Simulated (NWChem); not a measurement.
**One shape, several levels: triplet CS2**

We compute a comparison of 5 runs (UCAM-B3LYP/cc-pVTZ, UM06-2X/cc-pVTZ, UB3LYP/cc-pVTZ, UBHLYP/cc-pVTZ, UPBE0/cc-pVTZ) of triplet CS2. 

The results are computed with NWChem 7.3.0.

**Experimental background.**

Electron diffraction from laser-aligned molecules in a helium-seeded jet, at a rotational temperature near 30 K, gives a C–S distance of $1.53 \pm 0.03$ Å and an S–S distance of $3.11 \pm 0.03$ Å, consistent with the electronic ground state [1]. Twice the first equals the second within the errors, as a linear molecule requires.

Infrared spectroscopy places the antisymmetric stretch of $^{13}\mathrm{CS_2}$, formed in an irradiated ice of $^{13}\mathrm{C}^{18}\mathrm{O}$ and $\mathrm{CS_2}$ at 7 K, at $1468\ \mathrm{cm^{-1}}$ [2]. The heavier carbon alone lowers this mode by roughly $50\ \mathrm{cm^{-1}}$.

Ultraviolet absorption of jet-cooled vapour, quoted from earlier work, gives $392\ \mathrm{cm^{-1}}$ for the symmetric stretch and $426\ \mathrm{cm^{-1}}$ for the bend of the bent excited state $^1B_2(^1\Sigma_u^+)$ [3]. Quantum beats in time-resolved photoelectron imaging give level spacings of $386 \pm 17$ and $424 \pm 17\ \mathrm{cm^{-1}}$ for the same modes [3], in agreement with absorption. An earlier two-photon study put the antisymmetric stretch of this state at $1567\ \mathrm{cm^{-1}}$ [3]. This value needs caution: the same band was not observed in one-photon absorption, and it exceeds the ground-state value although excitation weakens the bonds.

Hard X-ray photoelectron spectroscopy of the gas reaches states with two 1s holes on one atom and an electron promoted to an empty orbital. Relative to the neutral ground state, a peak at about $639.0 \pm 0.7$ eV is essentially C $1s^{-2}(7\sigma_g^*)$, and one at about $5148.0 \pm 0.7$ eV is assigned to S $1s^{-2}(5\pi^*)$, though it may comprise two states [4]. For the sulphur state, relativity raises the energy by far more than the quoted uncertainty.

Sources

[1] "Imaging of Alignment, Deformation and Dissociation of CS2 Molecules using Ultrafast Electron Diffraction" (2014, arXiv:1410.6429)
[2] "Ice origins of OCS and chemistry of CS2-bearing ice mantles" (2024, arXiv:2410.07736)
[3] "Excited-State Dynamics of CS2 Studied by Photoelectron Imaging with a Time Resolution of 22 fs" (2011, doi:10.1002/asia.201100458)
[4] "Cationic double K-hole pre-edge states of CS2 and SF6" (2017, doi:10.1038/s41598-017-13607-6)

The runs below aren't set against these values.

**1. The system as given**

CS2: 3 atoms, total charge 0, spin state triplet. As SMILES of the parent species, `S=C=S`. The shape is that of a PBE0-D4/def2-TZVP optimisation. That shape belongs to the parent species and isn't relaxed for this state.

Bond lengths: S1–C2 1.548 Å, C2–S3 1.548 Å. Angles: S1–C2–S3 180.0°.

**2. A single-point energy at UCAM-B3LYP/cc-pVTZ (run 1)**

mol.nw

```
start mol
title "CS2"
memory 2200 mb
charge 0
geometry noautosym nocenter noautoz
S        1.357000      -0.156000       0.729100
C        0.000000       0.000000       0.000000
S       -1.357000       0.156000      -0.729100
end
basis "ao basis" spherical bse
* library cc-pVTZ
end
dft
xc xcamb88 1.00 lyp 0.81 vwn_5 0.19 hfexch 1.00
cam 0.33 cam_alpha 0.19 cam_beta 0.46
mult 3
grid fine
convergence energy 1e-08
direct
iterations 100
mulliken
print low
end
task dft energy
```

Command:

```
nwchem mol.nw > mol.out
```

Output:

```text
[...]
 d= 0,ls=0.0,diis     1   -834.3601332482 -9.44D+02  3.86D-03  1.51D-01    29.1
[...]
 d= 0,ls=0.0,diis    15   -834.4074550896 -1.24D-09  5.44D-07  7.75D-11   498.6
[...]
         Total DFT energy =     -834.407455089579
      One electron energy =    -1367.683844054044
           Coulomb energy =      480.667453006298
    Exchange-Corr. energy =      -56.757345349841
 Nuclear repulsion energy =      109.366281308007
[...]
      Total Density - Mulliken Population Analysis
     ---------------------------------------------
    Atom       Charge   Shell Charges
 -----------   ------   -------------------------------------------------------
    1 S   16    15.89   2.00  1.84  0.25  1.12  0.62  5.80  0.90  2.18  1.02  0.05  0.09  0.01
    2 C    6     6.21   1.95  0.19  0.79  0.25  0.87  1.49  0.56  0.02  0.09  0.01
    3 S   16    15.89   2.00  1.84  0.25  1.12  0.62  5.80  0.90  2.18  1.02  0.05  0.09  0.01
[...]
      <S2> =      2.0090 (Exact =     2.0000)
[...]
```

Run time: 8.3 min. Hardware: 1 thread of Intel Xeon at 2.50GHz (Skylake/Cascade Lake), shared host; peak memory 0.11 GiB.

**3. A single-point energy at UM06-2X/cc-pVTZ (run 2)**

mol.xyz

```xyz
3

S      1.357000    -0.156000     0.729100
C      0.000000     0.000000     0.000000
S     -1.357000     0.156000    -0.729100
```

run.py

```python
from ase.io import read
from ase.calculators.nwchem import NWChem

molecule = read('mol.xyz')

calc = NWChem(
    label='mol',
    theory='dft',
    memory='2200 mb',
    basis='cc-pVTZ',
    basispar='spherical bse',
    dft={'xc': 'm06-2x', 'mult': '3', 'grid': 'fine', 'convergence': 'energy 1e-08', 'iterations': '100', 'mulliken': None, 'print': 'low'},
    task='energy',
)
molecule.calc = calc

e = molecule.get_potential_energy()
print(f"E = {e:.6f} eV")
```

Command:

```
export ASE_NWCHEM_COMMAND="nwchem PREFIX.nwi > PREFIX.nwo"
python run.py
```

Output:

```text
E = -22703.930356 eV
```

The calculator wrote mol.nwi:

```
title "mol"

permanent_dir mol

scratch_dir mol

start mol

geometry units angstrom nocenter noautosym noautoz
  S  1.3570000000000000e+00 -1.5600000000000000e-01 7.2909999999999997e-01
  C  0.0000000000000000e+00 0.0000000000000000e+00 0.0000000000000000e+00
  S  -1.3570000000000000e+00 1.5600000000000000e-01 -7.2909999999999997e-01
end

memory 2200 mb

basis spherical bse noprint
   * library cc-pVTZ
end

dft
  xc m06-2x
  mult 3
  grid fine
  convergence energy 1e-08
  iterations 100
  mulliken
  print low
end

task dft energy
```

mol.nwo:

```text
Northwest Computational Chemistry Package (NWChem) 7.3.0
             --------------------------------------------------------

           Job information
           ---------------

    nwchem branch   = 7.3.0
    use scalapack   = T
    input           = mol.nwi
    prefix          = mol.
    data base       = mol/mol.db
    status          = startup
    nproc           =        1

           Memory information
           ------------------

    heap     =     72089600 doubles =      550.0 Mbytes
    stack    =     72089597 doubles =      550.0 Mbytes
    global   =    144179200 doubles =     1100.0 Mbytes (distinct from heap & stack)
    total    =    288358397 doubles =     2200.0 Mbytes
    verify   = yes
    hardfail = no

[... 34 lines left out ...]
            Nuclear Dipole moment (a.u.)
[... 67 lines left out ...]
   convergence    iter        energy       DeltaE   RMS-Dens  Diis-err    time
[... 13 lines left out ...]
         Total DFT energy =     -834.354058118241
      One electron energy =    -1367.715153884096
           Coulomb energy =      480.723795576344
    Exchange-Corr. energy =      -56.728981118496
 Nuclear repulsion energy =      109.366281308007
[... 35 lines left out ...]
     ------------------------------------------
      Spin Density - Lowdin Population Analysis
     ------------------------------------------

    Atom       Charge   Shell Charges
 -----------   ------   -------------------------------------------------------
    1 S   16     0.77   0.00  0.00  0.00  0.01 -0.00  0.00  0.15  0.34  0.16  0.01  0.09  0.01
    2 C    6     0.45   0.00  0.00  0.00 -0.00  0.16  0.17  0.00  0.00  0.10  0.01
    3 S   16     0.77   0.00  0.00  0.00  0.01 -0.00  0.00  0.15  0.34  0.16  0.01  0.09  0.01

     --------------------------
     Expectation value of S2:
     --------------------------
      <S2> =      2.0059 (Exact =     2.0000)

 Task  times  cpu:      220.1s     wall:      220.1s
 Total times  cpu:      220.2s     wall:      220.2s
```

Wall time 3.7 min (1 thread of Intel Xeon at 2.50GHz (Skylake/Cascade Lake), shared host); peak memory 0.12 GiB.

**4. The energy at UB3LYP/cc-pVTZ (run 3)**

job.nw

```
start job
memory 2200 mb
geometry units angstroms noautosym nocenter noautoz
   S        1.357000      -0.156000       0.729100
   C        0.000000       0.000000       0.000000
   S       -1.357000       0.156000      -0.729100
end
basis spherical bse
   * library cc-pVTZ
end
dft
   xc b3lyp
   mult 3
   grid fine
   convergence energy 1e-08
   iterations 100
   mulliken
   noprint "final vectors analysis"
end
task dft energy
```

Command:

```
nwchem job.nw > job.out
```

Output:

```text
[...]
          Wavefunction type:  spin polarized.
          No. of atoms     :     3
          No. of electrons :    38
[...]
          Charge           :     0
          Spin multiplicity:     3
[...]
          AO basis - number of functions:    98
[...]
              XC Information
              --------------
                         B3LYP Method XC Potential
                     Hartree-Fock (Exact) Exchange  0.200
                        Slater Exchange Functional  0.800 local
                    Becke 1988 Exchange Functional  0.720 non-local
              Lee-Yang-Parr Correlation Functional  0.810
                  VWN I RPA Correlation Functional  0.190 local
[...]
 d= 0,ls=0.0,diis     1   -834.4012353176 -9.44D+02  4.63D-03  1.49D-01    21.3
[...]
 d= 0,ls=0.0,diis    13   -834.4460455276 -3.30D-09  4.30D-07  9.05D-11   204.9
[...]
         Total DFT energy =     -834.446045527647
      One electron energy =    -1367.743553057405
           Coulomb energy =      480.729509427250
    Exchange-Corr. energy =      -56.798283205499
 Nuclear repulsion energy =      109.366281308007
[...]
      Total Density - Mulliken Population Analysis
     ---------------------------------------------
    Atom       Charge   Shell Charges
 -----------   ------   -------------------------------------------------------
    1 S   16    15.91   2.00  1.84  0.25  1.14  0.62  5.80  0.89  2.19  1.02  0.05  0.09  0.01
    2 C    6     6.18   1.95  0.20  0.80  0.23  0.87  1.50  0.53  0.02  0.08  0.01
    3 S   16    15.91   2.00  1.84  0.25  1.14  0.62  5.80  0.89  2.19  1.02  0.05  0.09  0.01
[...]
      <S2> =      2.0076 (Exact =     2.0000)
[...]
```

Run time: 3.4 min. Hardware: 1 thread of Intel Xeon at 2.50GHz (Skylake/Cascade Lake), shared host; peak memory 0.12 GiB.

Run 4 isn't shown in full; the table further down has it.

**5. A single-point energy at UPBE0/cc-pVTZ (run 5)**

mol.xyz is that of step 3.

run.py

```python
from ase.io import read
from ase.calculators.nwchem import NWChem

mol = read('mol.xyz')

calc = NWChem(
    label='mol',
    theory='dft',
    memory='2200 mb',
    basis='cc-pVTZ',
    basispar='spherical bse',
    dft={'xc': 'pbe0', 'mult': '3', 'grid': 'fine', 'convergence': 'energy 1e-08', 'iterations': '100', 'mulliken': None},
    task='energy',
)
mol.calc = calc

e = mol.get_potential_energy()
print(f"E = {e:.6f} eV")
```

Command:

```
export ASE_NWCHEM_COMMAND="nwchem PREFIX.nwi > PREFIX.nwo"
python run.py
```

Output:

```text
E = -22696.684201 eV
```

The calculator wrote mol.nwi:

```
title "mol"

permanent_dir mol

scratch_dir mol

start mol

geometry units angstrom nocenter noautosym noautoz
  S  1.3570000000000000e+00 -1.5600000000000000e-01 7.2909999999999997e-01
  C  0.0000000000000000e+00 0.0000000000000000e+00 0.0000000000000000e+00
  S  -1.3570000000000000e+00 1.5600000000000000e-01 -7.2909999999999997e-01
end

memory 2200 mb

basis spherical bse noprint
   * library cc-pVTZ
end

dft
  xc pbe0
  mult 3
  grid fine
  convergence energy 1e-08
  iterations 100
  mulliken
end

task dft energy
```

mol.nwo:

```text
Northwest Computational Chemistry Package (NWChem) 7.3.0
             --------------------------------------------------------

           Job information
           ---------------

    nwchem branch   = 7.3.0
    use scalapack   = T
    input           = mol.nwi
    prefix          = mol.
    data base       = mol/mol.db
    status          = startup
    nproc           =        1

           Memory information
           ------------------

    heap     =     72089598 doubles =      550.0 Mbytes
    stack    =     72089595 doubles =      550.0 Mbytes
    global   =    144179200 doubles =     1100.0 Mbytes (distinct from heap & stack)
    total    =    288358393 doubles =     2200.0 Mbytes
    verify   = yes
    hardfail = no

[... 85 lines left out ...]
  convergence criterion.
[... 17 lines left out ...]
          Convergence on gradient requested:  5.00D-04
[... 24 lines left out ...]
          Convergence aids based upon iterative change in
[... 28 lines left out ...]
 1-e energy   =   -1366.842111
[... 49 lines left out ...]
         Total DFT energy =     -834.087766832925
[... 2 lines left out ...]
    Exchange-Corr. energy =      -56.442752578039
[... 709 lines left out ...]
                     DFT Final Beta Molecular Orbital Analysis
[... 788 lines left out ...]
 center of mass
 --------------
 x =   0.00000000 y =   0.00000000 z =   0.00000000

 moments of inertia (a.u.)
 ------------------
         126.944215557165          48.339579517752        -225.925560425598
          48.339579517752         541.879491128475          25.972282554453
        -225.925560425598          25.972282554453         426.049460397794

     Multipole analysis of the density
     ---------------------------------

     L   x y z        total         alpha         beta         nuclear
     -   - - -        -----         -----         ----         -------
     0   0 0 0     -0.000000    -20.000000    -18.000000     38.000000

     1   1 0 0      0.000018      0.000006      0.000011      0.000000
[... 8 lines of this table left out ...]
     2   0 0 2    -22.844868    -44.321351    -39.270099     60.746582

 Task  times  cpu:      205.1s     wall:      205.1s
 Total times  cpu:      205.2s     wall:      205.2s
```

Run time: 3.5 min. Hardware: 1 thread of Intel Xeon at 2.50GHz (Skylake/Cascade Lake), shared host; peak memory 0.12 GiB.

**6. All runs side by side**

```csv
run,level,energy (Eh),⟨S²⟩,wall time
1,UCAM-B3LYP/cc-pVTZ,-834.407455,2.009,8.3 min
2,UM06-2X/cc-pVTZ,-834.354058,2.006,3.7 min
3,UB3LYP/cc-pVTZ,-834.446046,2.008,3.4 min
4,UBHLYP/cc-pVTZ,-834.384710,2.014,4.1 min
5,UPBE0/cc-pVTZ,-834.087767,2.009,3.5 min
```

**7. Results**

```
                                 quantity          value
                      run 5: total energy  -834.08777 Eh
                     run 5: dipole moment         0.00 D
run 5: HOMO energy (highest over α and β)       -4.44 eV
                              run 5: ⟨S²⟩          2.009
```

In words: Totals of different functionals can't be ranked against each other. All runs together took 23 min, the longest 8.3 min.
